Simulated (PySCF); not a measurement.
# BCl (SMILES [B]Cl) at r2SCAN/def2-TZVPPD

What is the vertical ionisation energy of BCl at r2SCAN/def2-TZVPPD? The job is set up through a Python script.

The calculation is run with PySCF 2.14.0.

2 further runs of the same task are left out: 2 set aside as unsound or not needed.

**1. The structure to begin with**

BCl: 2 atoms, total charge 0, spin state singlet. SMILES: `[B]Cl`. Geometry: relaxed at PBE0-D4/def2-TZVP.

Bond lengths: B1–Cl2 1.718 Å.

**2. A single-point energy at r2SCAN/def2-TZVPPD**

Contents of start.xyz:

```xyz
2

B      0.000000     0.000000    -0.069660
Cl     0.000000     0.000000     1.648190
```

Contents of calc.py:

```python
from pyscf import gto, dft

mol = gto.M(
    atom='start.xyz',
    verbose=4,
    basis='def2-tzvppd',
    spin=0,
    max_memory=1860,
)

mf = dft.RKS(mol)
mf.xc = 'r2scan'
mf.conv_tol = 1e-10
mf.grids.level = 5
mf.kernel()
if not mf.converged:
    mf = mf.newton().run(mf.mo_coeff, mf.mo_occ)

e_final = mf.e_tot
print('E(%s) = %.9f' % ('R2SCAN', e_final))
```

On the command line:

```
OMP_NUM_THREADS=1 python calc.py
```

What it wrote:

```text
PySCF version 2.14.0

[INPUT] num. atoms = 2
[INPUT] num. electrons = 22
[INPUT] charge = 0
[INPUT] spin (= nelec alpha-beta = 2S) = 0
[INPUT] symmetry False subgroup None
[INPUT] Mole.unit = angstrom
[INPUT] Symbol           X                Y                Z      unit          X                Y                Z       unit  Magmom
[INPUT]  1 B      0.000000000000   0.000000000000  -0.069660000000 AA    0.000000000000   0.000000000000  -0.131638321837 Bohr   0.0
[INPUT]  2 Cl     0.000000000000   0.000000000000   1.648190000000 AA    0.000000000000   0.000000000000   3.114627701247 Bohr   0.0

nuclear repulsion = 26.183929288471
number of shells = 30
number of NR pGTOs = 124
number of NR cGTOs = 88
basis = def2-tzvppd
ecp = {}

******** <class 'pyscf.dft.rks.RKS'> ********
method = RKS
initial guess = minao
damping factor = 0
level_shift factor = 0
DIIS = <class 'pyscf.scf.diis.CDIIS'>
diis_start_cycle = 1
diis_space = 8
diis_damp = 0
SCF conv_tol = 1e-10
SCF conv_tol_grad = None
SCF max_cycles = 50
direct_scf = True
direct_scf_tol = 1e-13
XC library pyscf.dft.libxc version 7.0.0
    S. Lehtola, C. Steigemann, M. J.T. Oliveira, and M. A.L. Marques.,  SoftwareX 7, 1–5 (2018)
XC functionals = r2scan
    J. W. Furness, A. D. Kaplan, J. Ning, J. P. Perdew, and J. Sun.,  J. Phys. Chem. Lett. 11, 8208-8215 (2020)
    J. W. Furness, A. D. Kaplan, J. Ning, J. P. Perdew, and J. Sun.,  J. Phys. Chem. Lett. 11, 9248-9248 (2020)
    J. W. Furness, A. D. Kaplan, J. Ning, J. P. Perdew, and J. Sun.,  J. Phys. Chem. Lett. 11, 8208-8215 (2020)
    J. W. Furness, A. D. Kaplan, J. Ning, J. P. Perdew, and J. Sun.,  J. Phys. Chem. Lett. 11, 9248-9248 (2020)
radial grids:
    Treutler-Ahlrichs [JCP 102, 346 (1995); DOI:10.1063/1.469408] (M4) radial grids

becke partition: Becke, JCP 88, 2547 (1988); DOI:10.1063/1.454033
pruning grids: <function nwchem_prune>
grids dens level: 5
symmetrized grids: False
atomic radii adjust function: <function treutler_atomic_radii_adjust>
small_rho_cutoff = 0
Set gradient conv threshold to 1e-05
Initial guess from minao.
tot grids = 86208
init E= -485.045117063051
  HOMO = -0.246681590379737  LUMO = -0.0966820931344418  gap/eV = 4.08169
cycle= 1 E= -484.94720625453  delta_E= 0.0979  |g|= 0.125  |ddm|= 1.08
  HOMO = -0.238654252634607  LUMO = -0.0999008541215905  gap/eV = 3.77567
cycle= 2 E= -484.946719615621  delta_E= 0.000487  |g|= 0.12  |ddm|= 0.232
  HOMO = -0.233596713612336  LUMO = -0.0968056429066805  gap/eV = 3.72227
cycle= 3 E= -484.949657441359  delta_E= -0.00294  |g|= 0.0569  |ddm|= 0.137
  HOMO = -0.239743567985744  LUMO = -0.100626536540313  gap/eV = 3.78557
cycle= 4 E= -484.950555880993  delta_E= -0.000898  |g|= 0.0123  |ddm|= 0.052
  HOMO = -0.238805436989136  LUMO = -0.0994828575336564  gap/eV = 3.79116
cycle= 5 E= -484.950593963526  delta_E= -3.81e-05  |g|= 0.00166  |ddm|= 0.00988
  HOMO = -0.238884215125868  LUMO = -0.099627089688666  gap/eV = 3.78938
cycle= 6 E= -484.950594632001  delta_E= -6.68e-07  |g|= 0.000191  |ddm|= 0.00254
  HOMO = -0.238922487798693  LUMO = -0.0996468283480418  gap/eV = 3.78988
cycle= 7 E= -484.950594645334  delta_E= -1.33e-08  |g|= 2.26e-05  |ddm|= 0.000604
  HOMO = -0.238918212400208  LUMO = -0.0996454256979351  gap/eV = 3.78981
cycle= 8 E= -484.950594645573  delta_E= -2.39e-10  |g|= 5.56e-06  |ddm|= 7.21e-05
  HOMO = -0.238919902616285  LUMO = -0.0996467643122542  gap/eV = 3.78982
cycle= 9 E= -484.950594645586  delta_E= -1.32e-11  |g|= 4.85e-07  |ddm|= 1.86e-05
  HOMO = -0.238919674978735  LUMO = -0.0996465384544194  gap/eV = 3.78982
Extra cycle  E= -484.950594645587  delta_E= -1.14e-13  |g|= 4.52e-07  |ddm|= 1.67e-06
converged SCF energy = -484.950594645587
E(R2SCAN) = -484.950594646
```

Wall time 11 s (1 thread of Arm Neoverse V1, shared host); peak memory 0.45 GiB.

**3. The doublet cation at the same level**

Contents of calc.py:

```python
from pyscf import gto, dft

mol = gto.M(
    atom='''
B      0.000000     0.000000    -0.131638
Cl     0.000000     0.000000     3.114628
''',
    charge=1,
    verbose=3,
    spin=1,
    max_memory=1860,
    unit='bohr',
    basis='def2-tzvppd',
)

ks = dft.UKS(mol)
ks.xc = 'r2scan'
ks.conv_tol = 1e-10
ks.grids.level = 5
ks.kernel()
if not ks.converged:
    ks = ks.newton().run(ks.mo_coeff, ks.mo_occ)

e_final = ks.e_tot
print('E(%s) = %.9f' % ('R2SCAN', e_final))
```

On the command line:

```
OMP_NUM_THREADS=1 python calc.py
```

What it wrote:

```text
WARN: HOMO -0.246681590070953 >= LUMO -0.246681590070963

converged SCF energy = -484.592164716748  <S^2> = 0.76338741  2S+1 = 2.0133429
E(R2SCAN) = -484.592164717
```

Wall time 24 s (1 thread of Arm Neoverse V1, shared host); peak memory 0.46 GiB.

**4. Summary of results**

Level: r2SCAN/def2-TZVPPD.

| quantity | value |
| --- | --- |
| singlet BCl: total energy | -484.95059 Eh |
| singlet BCl: dipole moment | 1.70 D |
| singlet BCl: HOMO energy | -6.50 eV |
| singlet BCl: LUMO energy | -2.71 eV |
| singlet BCl: HOMO–LUMO gap | 3.79 eV |
| doublet cation: total energy | -484.59216 Eh |
| doublet cation: HOMO energy (highest over α and β) | -16.74 eV |
| doublet cation: LUMO energy (lowest over α and β) | -12.33 eV |
| doublet cation: ⟨S²⟩ | 0.763 |
| vertical ionisation energy (to the doublet cation) | 9.753 eV |

Removing an electron at fixed nuclei costs 9.75 eV (941 kJ/mol). −ε(HOMO) before ionisation, 6.50 eV, is 3.25 eV below this ionisation energy.
